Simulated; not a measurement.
A calculation on zinc-blende AgI (metastable phase) returned lattice constant a 6.451 Å, bulk modulus 34.1 GPa.

For reference: lattice constant a 6.499 Å (measured, temperature not stated, not corrected to a static lattice; as tabulated in Jana et al. (2018), arXiv:1803.03840).

Which level of theory produced these numbers?
A) BLYP
B) PBEsol+SOC
C) PBE
D) Hartree–Fock

B, PBEsol+SOC

The others give: BLYP 6.817 Å, 20.6 GPa; PBE 6.628 Å, 26.0 GPa; Hartree–Fock 7.120 Å, 13.5 GPa.

Unless a cell is named, each level is at its own relaxed cell (BLYP 39.60, Hartree–Fock 45.12, PBE 36.39, PBEsol+SOC 33.55 Å³/atom).

Caveats: the BLYP and Hartree–Fock cells are over a tenth larger in volume than the measured one, though all four levels were run on the same zinc-blende structure. The program's density-functional and Hartree–Fock values are scalar-relativistic unless marked +SOC, with PAW data made under PBE.
